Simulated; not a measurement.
**BHO (singlet): one geometry, many settings at distance B1–H3 = 0.932 Å**

Aim: run BHO (singlet) at one geometry under a spread of methods and options, and see what each costs and gives.

The runs use an electronic-structure code, Gaussian basis; the settings change from run to run.

27 further runs of the same task are left out: 4 for a known fault of the program, 2 for a mislabelled method, 16 that didn't finish, 5 set aside as unsound or not needed.

## Step 1: The system

The geometry derives from a PBE0/def2-TZVP stationary point (not a proven minimum). One bond is set to the value named and the two fragments are kept rigid.

3 atoms, charge 0, spin multiplicity 1.

Atoms are counted from 1 here; the program's logs count them from 0.

Bond lengths: B1–O2 1.198 Å, B1–H3 0.932 Å. Angles: O2–B1–H3 180.0°.

## Step 2: NEVPT4(SD)(2,3)/6-31G

in.yaml

```yaml
crystal:
  periodic: [false, false, false]
  atoms:
    - {symbol: B, position_ang: [0.000000, 0.000000, 0.088654]}
    - {symbol: O, position_ang: [0.000000, 0.000000, -1.109307]}
    - {symbol: H, position_ang: [0.000000, 0.000000, 1.020654]}
basis:
  gaussian: {orbitals: 6-31G}
correlation: {method: fic_nevpt4_sd, electrons: outside_noble_gas, active_space: {window: {electrons: 2, orbitals: 3}}}
```

On the command line:

```
> dft run in.yaml --threads 1 --pin off --events-out ev --progress --plain --max-ram 2393MiB
```

Standard output:

```text
Functional definition: HF
  name "HF"
  cite "Fock, Z. Phys. 61, 126 (1930) doi:10.1007/BF01340294"
  parent pbe
  exchange = exact_x
  correlation = 0
233 factors; integrals over basis functions are off by at most 1.1e-4 eV
mean field evaluation 1: about -2719.8477 eV, gradient 3.9e1 eV
mean field evaluation 2: about -2719.8515 eV, gradient 3.9e1 eV
mean field evaluation 4: about -2723.2119 eV, gradient 1.8e0 eV
mean field evaluation 8: about -2723.2289 eV, gradient 4.1e-5 eV
mean field -2723.22893156 eV, -100.0768173641 hartree, gradient 2.0e-6 eV, S^2 0.000000; 0 other end points of the search recorded, 0 dependent functions left out
reference -2723.22893156 eV, -100.0768173641 hartree; 7, 7 occupied and 13, 13 virtual orbitals, 233 factors
state -2723.90027264 eV, -100.1014886936 hartree
state -2723.90027264 eV, -100.1014886936 hartree; corrected -2728.43527983 eV, -100.2681471340 hartree
Total energy: -2728.43527983 eV, -100.2681471340 hartree
```

It took 0.42 s on 1 thread of Arm Neoverse V1, shared host.

From the report: 9 determinants; active occupations 1.96, 0.04, 0.00.

## Step 3: BCCD(T) on RHF/def2-mTZVP

in.yaml

```yaml
crystal:
  periodic: [false, false, false]
  atoms:
    - {symbol: B, position_ang: [0.000000, 0.000000, 0.088654]}
    - {symbol: O, position_ang: [0.000000, 0.000000, -1.109307]}
    - {symbol: H, position_ang: [0.000000, 0.000000, 1.020654]}
basis:
  gaussian: {orbitals: def2-mTZVP}
magnetization: {spin_polarized: false}
correlation: {method: bccd_t, electrons: valence}
accuracy: high
scf: {lower_state_search: full}
```

Launched as before.

Standard output (excerpt; [...] marks lines left out):

```text
Functional definition: HF
  name "HF"
  cite "Fock, Z. Phys. 61, 126 (1930) doi:10.1007/BF01340294"
  parent pbe
[...]
787 factors; integrals over basis functions are off by at most 3.6e-9 eV
[...]
mean field -2725.49361989 eV, -100.1600431249 hartree, gradient 7.8e-9 eV, S^2 0.000000; 0 other end points of the search recorded, 0 dependent functions left out
2 core orbitals not correlated: weight in the atoms' cores, before any rotation towards them, 1.000 or more for the frozen orbitals, at most 0.000 for the correlated occupied ones
reference -2725.49361989 eV, -100.1600431249 hartree; 5, 5 occupied and 39, 39 virtual orbitals, 787 factors
second order -7.59513008 eV of doubles, -0.00000000 eV of singles
cycle   1  -7.31255831 eV  change    2.8e-1 eV  update   9.6e-2
[...]
cycle  19  -7.64176319 eV  change   1.2e-10 eV  update  6.4e-10
perturbative correction -0.35250712 eV, -0.0129543977 hartree
Total energy: -2733.48789020 eV, -100.4538271401 hartree
```

Run time: 1.2 s. Hardware: 1 thread of Arm Neoverse V1, shared host.

From the report: correlation -7.9943 eV; largest double amplitude 0.04.

## Step 4: BCCD on RHF/6-31G

in.yaml, as its differences from that of step 3:

```diff
@@ -7,6 +7,6 @@
 basis:
-  gaussian: {orbitals: def2-mTZVP}
+  gaussian: {orbitals: 6-31G}
 magnetization: {spin_polarized: false}
-correlation: {method: bccd_t, electrons: valence}
-accuracy: high
-scf: {lower_state_search: full}
+correlation: {method: bccd, electrons: all}
+scf: {lower_state_search: off}
+output: {forces: true}
```

Launched as before.

Standard output (excerpt; [...] marks lines left out):

```text
Functional definition: HF
  name "HF"
  cite "Fock, Z. Phys. 61, 126 (1930) doi:10.1007/BF01340294"
  parent pbe
[...]
233 factors; integrals over basis functions are off by at most 1.1e-4 eV
[...]
mean field -2723.22893156 eV, -100.0768173641 hartree, gradient 2.0e-6 eV, S^2 0.000000; 0 other end points of the search recorded, 0 dependent functions left out
reference -2723.22893156 eV, -100.0768173641 hartree; 7, 7 occupied and 13, 13 virtual orbitals, 233 factors
second order -5.23025241 eV of doubles, -0.00000000 eV of singles
cycle   1  -4.82898814 eV  change    4.0e-1 eV  update   1.1e-1
[...]
cycle  10  -5.16786819 eV  change    3.4e-6 eV  update   1.6e-6
[...]
Total energy: -2728.39679976 eV, -100.2667330172 hartree
Atom 0 at     0.000000     0.000000     0.088654 Å, force    -0.000000     0.000000   -10.478513 eV/Å
Atom 1 at     0.000000     0.000000    -1.109307 Å, force    -0.000000     0.000000    -2.260725 eV/Å
Atom 2 at     0.000000     0.000000     1.020654 Å, force     0.000000    -0.000000    12.739238 eV/Å
Dipole moment:     0.000000     0.000000     0.533351 e Å
Checks for a lower state left out: starts, cluster_reference, orbital_swaps, neighbouring_geometries, increment
```

Run time: 0.3 s. Hardware: 1 thread of Arm Neoverse V1, shared host.

From the report: correlation -5.1679 eV; largest double amplitude 0.08.

## Step 5: CCSD on RHF/6-31G

in.yaml, as its differences from that of step 4:

```diff
@@ -9,4 +9,3 @@
 magnetization: {spin_polarized: false}
-correlation: {method: bccd, electrons: all}
-scf: {lower_state_search: off}
-output: {forces: true}
+correlation: {method: ccsd, electrons: outside_noble_gas}
+scf: {lower_state_search: light}
```

The command is unchanged.

Standard output (excerpt; [...] marks lines left out):

```text
Functional definition: HF
  name "HF"
  cite "Fock, Z. Phys. 61, 126 (1930) doi:10.1007/BF01340294"
  parent pbe
[...]
233 factors; integrals over basis functions are off by at most 1.1e-4 eV
[...]
mean field -2723.22893156 eV, -100.0768173641 hartree, gradient 2.0e-6 eV, S^2 0.000000; 0 other end points of the search recorded, 0 dependent functions left out
2 core orbitals not correlated: weight in the atoms' cores, before any rotation towards them, 1.000 or more for the frozen orbitals, at most 0.000 for the correlated occupied ones
reference -2723.22893156 eV, -100.0768173641 hartree; 5, 5 occupied and 13, 13 virtual orbitals, 233 factors
second order -5.16588922 eV of doubles, -0.00000000 eV of singles
cycle   1  -4.81663212 eV  change    3.5e-1 eV  update   1.1e-1
[...]
cycle   9  -5.15301340 eV  change    2.4e-6 eV  update   4.2e-6
Total energy: -2728.38194496 eV, -100.2661871136 hartree
```

It took 0.15 s on 1 thread of Arm Neoverse V1, shared host.

From the report: correlation -5.1530 eV; T1 0.024; largest double amplitude 0.08.

## Step 6: HF/6-31G

in.yaml, as its differences from that of step 5:

```diff
@@ -8,4 +8,4 @@
   gaussian: {orbitals: 6-31G}
-magnetization: {spin_polarized: false}
-correlation: {method: ccsd, electrons: outside_noble_gas}
-scf: {lower_state_search: light}
+magnetization: {spin_polarized: true, initial_magnetization: 0}
+hamiltonian: {xc: hf}
+output: {forces: true, orbitals: {seedname: orbitals}}
```

Same command.

Standard output (excerpt; [...] marks lines left out):

```text
Functional definition: HF
  name "HF"
  cite "Fock, Z. Phys. 61, 126 (1930) doi:10.1007/BF01340294"
  parent pbe
[...]
233 factors; integrals over basis functions are off by at most 1.1e-4 eV
[...]
mean field -2723.22893156 eV, -100.0768173641 hartree, gradient 1.2e-5 eV, S^2 0.000000; 0 other end points of the search recorded, 0 dependent functions left out
[...]
reference -2723.22893156 eV, -100.0768173641 hartree; 7, 7 occupied and 13, 13 virtual orbitals, 233 factors
Total energy: -2723.22893156 eV, -100.0768173641 hartree
Atom 0 at     0.000000     0.000000     0.088654 Å, force     0.000000     0.000000   -12.440022 eV/Å
Atom 1 at     0.000000     0.000000    -1.109307 Å, force    -0.000000    -0.000000     0.067630 eV/Å
Atom 2 at     0.000000     0.000000     1.020654 Å, force     0.000000     0.000000    12.372392 eV/Å
Dipole moment:     0.000000     0.000000     0.692127 e Å
```

Run time: 0.12 s. Hardware: 1 thread of Arm Neoverse V1, shared host.

From the report: ⟨S²⟩ of the determinant 0.000 (pure singlet: 0.00).

## Step 7: BCCD on RHF/6-31++G**

in.yaml

```yaml
crystal:
  periodic: [false, false, false]
  atoms:
    - {symbol: B, position_ang: [0.000000, 0.000000, 0.088654]}
    - {symbol: O, position_ang: [0.000000, 0.000000, -1.109307]}
    - {symbol: H, position_ang: [0.000000, 0.000000, 1.020654]}
basis:
  gaussian: {orbitals: "6-31++G**"}
magnetization: {spin_polarized: false}
correlation: {method: bccd, electrons: outside_noble_gas, diis_vectors: 12}
```

Same command.

Standard output (excerpt; [...] marks lines left out):

```text
Functional definition: HF
  name "HF"
  cite "Fock, Z. Phys. 61, 126 (1930) doi:10.1007/BF01340294"
  parent pbe
[...]
387 factors; integrals over basis functions are off by at most 5.9e-4 eV
[...]
mean field -2724.60198906 eV, -100.1272762964 hartree, gradient 1.8e-6 eV, S^2 0.000000; 0 other end points of the search recorded, 0 dependent functions left out
2 core orbitals not correlated: weight in the atoms' cores, before any rotation towards them, 1.000 or more for the frozen orbitals, at most 0.000 for the correlated occupied ones
reference -2724.60198906 eV, -100.1272762964 hartree; 5, 5 occupied and 37, 37 virtual orbitals, 387 factors
second order -7.25785335 eV of doubles, -0.00000000 eV of singles
cycle   1  -7.05971392 eV  change    2.0e-1 eV  update   9.7e-2
[...]
cycle   9  -7.38122296 eV  change   -3.5e-7 eV  update   7.9e-6
Total energy: -2731.98321202 eV, -100.3985312370 hartree
```

It took 0.45 s on 1 thread of Arm Neoverse V1, shared host.

From the report: correlation -7.3812 eV; largest double amplitude 0.05.

## Step 8: MRCISD+Q(8,5)/6-31G

in.yaml

```yaml
crystal:
  periodic: [false, false, false]
  atoms:
    - {symbol: B, position_ang: [0.000000, 0.000000, 0.088654]}
    - {symbol: O, position_ang: [0.000000, 0.000000, -1.109307]}
    - {symbol: H, position_ang: [0.000000, 0.000000, 1.020654]}
basis:
  gaussian: {orbitals: 6-31G}
correlation: {method: fic_mrcisd_q, electrons: valence, active_space: {window: {electrons: 8, orbitals: 5}}}
```

The command is unchanged.

Standard output (excerpt; [...] marks lines left out):

```text
Functional definition: HF
  name "HF"
  cite "Fock, Z. Phys. 61, 126 (1930) doi:10.1007/BF01340294"
  parent pbe
[...]
233 factors; integrals over basis functions are off by at most 1.1e-4 eV
[...]
mean field -2723.22893156 eV, -100.0768173641 hartree, gradient 2.0e-6 eV, S^2 0.000000; 0 other end points of the search recorded, 0 dependent functions left out
reference -2723.22893156 eV, -100.0768173641 hartree; 7, 7 occupied and 13, 13 virtual orbitals, 233 factors
state -2723.90679081 eV, -100.1017282320 hartree
contracted CI cycle   1: correlation 0.00000000 eV, 0.0000000000 hartree, residual 1.92e1 eV
contracted CI cycle   2: correlation -3.91402600 eV, -0.1438378023 hartree, residual 4.84e0 eV
contracted CI cycle   3: correlation -4.25282443 eV, -0.1562884150 hartree, residual 1.41e0 eV
contracted CI cycle   4: correlation -4.28404021 eV, -0.1574355740 hartree, residual 4.55e-1 eV
contracted CI cycle   5: correlation -4.28746329 eV, -0.1575613699 hartree, residual 1.38e-1 eV
contracted CI cycle   6: correlation -4.28778739 eV, -0.1575732801 hartree, residual 4.61e-2 eV
contracted CI cycle   7: correlation -4.28781873 eV, -0.1575744321 hartree, residual 1.36e-2 eV
contracted CI cycle   8: correlation -4.28782153 eV, -0.1575745347 hartree, residual 3.76e-3 eV
contracted CI cycle   9: correlation -4.28782174 eV, -0.1575745426 hartree, residual 1.26e-3 eV
state -2723.90679081 eV, -100.1017282320 hartree; corrected -2728.48175610 eV, -100.2698551055 hartree
Total energy: -2728.48175610 eV, -100.2698551055 hartree
```

Run time: 0.57 s. Hardware: 1 thread of Arm Neoverse V1, shared host.

From the report: 9 determinants; active occupations 2.00, 2.00, 2.00, 1.96, 0.05.

## Step 9: CCSD/6-31G

in.yaml

```yaml
crystal:
  periodic: [false, false, false]
  atoms:
    - {symbol: B, position_ang: [0.000000, 0.000000, 0.088654]}
    - {symbol: O, position_ang: [0.000000, 0.000000, -1.109307]}
    - {symbol: H, position_ang: [0.000000, 0.000000, 1.020654]}
basis:
  gaussian: {orbitals: 6-31G, point_charges: [{charge: 1.00, position_ang: [2.983, 0.876, -0.606]}]}
magnetization: {spin_polarized: false}
hamiltonian: {xc: {name: PBE0}}
correlation: {method: ccsd, electrons: outside_noble_gas, diis_vectors: 2}
accuracy: high
output: {forces: true}
```

Same command.

Standard output (excerpt; [...] marks lines left out):

```text
Functional definition: PBE0
  name "PBE0"
  cite "Adamo & Barone, J. Chem. Phys. 110, 6158 (1999) doi:10.1063/1.478522"
  cite "Perdew, Burke & Ernzerhof, Phys. Rev. Lett. 77, 3865 (1996) doi:10.1103/PhysRevLett.77.3865"
  parent pbe
[...]
405 factors; integrals over basis functions are off by at most 3.0e-9 eV
[...]
mean field -2735.05166110 eV, -100.5112946607 hartree, gradient 1.0e-8 eV, S^2 0.000000; 0 other end points of the search recorded, 0 dependent functions left out
2 core orbitals not correlated: weight in the atoms' cores, before any rotation towards them, 1.000 or more for the frozen orbitals, at most 0.000 for the correlated occupied ones
reference -2723.08234653 eV, -100.0714304637 hartree; 5, 5 occupied and 13, 13 virtual orbitals, 405 factors
second order -5.50276902 eV of doubles, -0.17637718 eV of singles
cycle   1  -4.93058839 eV  change    7.3e-1 eV  update   1.2e-1
[...]
cycle  24  -5.30071038 eV  change   3.1e-10 eV  update  3.2e-10
[...]
Total energy: -2728.38305691 eV, -100.2662279771 hartree
Atom 0 at     0.000000     0.000000     0.088654 Å, force    -0.608196    -0.178605   -10.203557 eV/Å
Atom 1 at     0.000000     0.000000    -1.109307 Å, force     0.666978     0.195867    -2.352243 eV/Å
Atom 2 at     0.000000     0.000000     1.020654 Å, force     0.025663     0.007536    12.795972 eV/Å
Dipole moment:    -0.098913    -0.029047     0.546916 e Å
```

It took 1.7 s on 1 thread of Arm Neoverse V1, shared host.

From the report: correlation -5.3007 eV; T1 0.008; largest double amplitude 0.08. The orbitals are Kohn-Sham ones, so correlation energy and T1 don't compare with those on Hartree-Fock orbitals.

## Step 10: NEVPT4(SD)(2,4)/6-31G

in.yaml

```yaml
crystal:
  periodic: [false, false, false]
  atoms:
    - {symbol: B, position_ang: [0.000000, 0.000000, 0.088654]}
    - {symbol: O, position_ang: [0.000000, 0.000000, -1.109307]}
    - {symbol: H, position_ang: [0.000000, 0.000000, 1.020654]}
basis:
  gaussian: {orbitals: 6-31G}
correlation: {method: fic_nevpt4_sd, electrons: outside_noble_gas, active_space: {window: {electrons: 2, orbitals: 4}}}
```

The command is unchanged.

Standard output:

```text
Functional definition: HF
  name "HF"
  cite "Fock, Z. Phys. 61, 126 (1930) doi:10.1007/BF01340294"
  parent pbe
  exchange = exact_x
  correlation = 0
233 factors; integrals over basis functions are off by at most 1.1e-4 eV
mean field evaluation 1: about -2719.8477 eV, gradient 3.9e1 eV
mean field evaluation 2: about -2719.8515 eV, gradient 3.9e1 eV
mean field evaluation 4: about -2723.2119 eV, gradient 1.8e0 eV
mean field evaluation 8: about -2723.2289 eV, gradient 4.1e-5 eV
mean field -2723.22893156 eV, -100.0768173641 hartree, gradient 2.0e-6 eV, S^2 0.000000; 0 other end points of the search recorded, 0 dependent functions left out
reference -2723.22893156 eV, -100.0768173641 hartree; 7, 7 occupied and 13, 13 virtual orbitals, 233 factors
state -2723.91498074 eV, -100.1020292062 hartree
state -2723.91498074 eV, -100.1020292062 hartree; corrected -2728.44353037 eV, -100.2684503357 hartree
Total energy: -2728.44353037 eV, -100.2684503357 hartree
```

It took 0.63 s on 1 thread of Arm Neoverse V1, shared host.

From the report: 10 determinants; active occupations 1.96, 0.04, 0.00, 0.00.

## Step 11: The runs in one table


```
                                               level         correlated  functions  energy (eV)  from FCI (meV)    time
                               NEVPT4(SD)(2,3)/6-31G  outside noble gas         20   -2728.4353           153.7  0.42 s
                           BCCD(T) on RHF/def2-mTZVP            valence         46   -2733.4879                   1.2 s
                                   BCCD on RHF/6-31G                all         20   -2728.3968                   0.3 s
                                   CCSD on RHF/6-31G  outside noble gas         20   -2728.3819           207.0  0.15 s
                                            HF/6-31G                            20   -2723.2289          5360.0  0.12 s
                               BCCD on RHF/6-31++G**  outside noble gas         44   -2731.9832                  0.45 s
                                 MRCISD+Q(8,5)/6-31G            valence         20   -2728.4818                  0.57 s
CCSD/6-31G (beside a point charge, on PBE0 orbitals)  outside noble gas         20   -2728.3831                   1.7 s
                               NEVPT4(SD)(2,4)/6-31G  outside noble gas         20   -2728.4435           145.4  0.63 s
```

## Step 12: Outcome

| quantity | value |
| --- | --- |
| runs | 9 |
| quickest | HF/6-31G, 0.12 s |
| slowest | CCSD/6-31G (beside a point charge, on PBE0 orbitals), 1.7 s |

Total energies in different bases, with other cores or another treatment of relativity can't be set against each other. CCSD/6-31G (beside a point charge, on PBE0 orbitals) took 14 times as long as HF/6-31G; the jobs differ in more than the method. Among the correlated runs with a miss given, it spans +145 to +207 meV. Hartree-Fock, CASSCF and CASCI lack dynamic correlation by design.
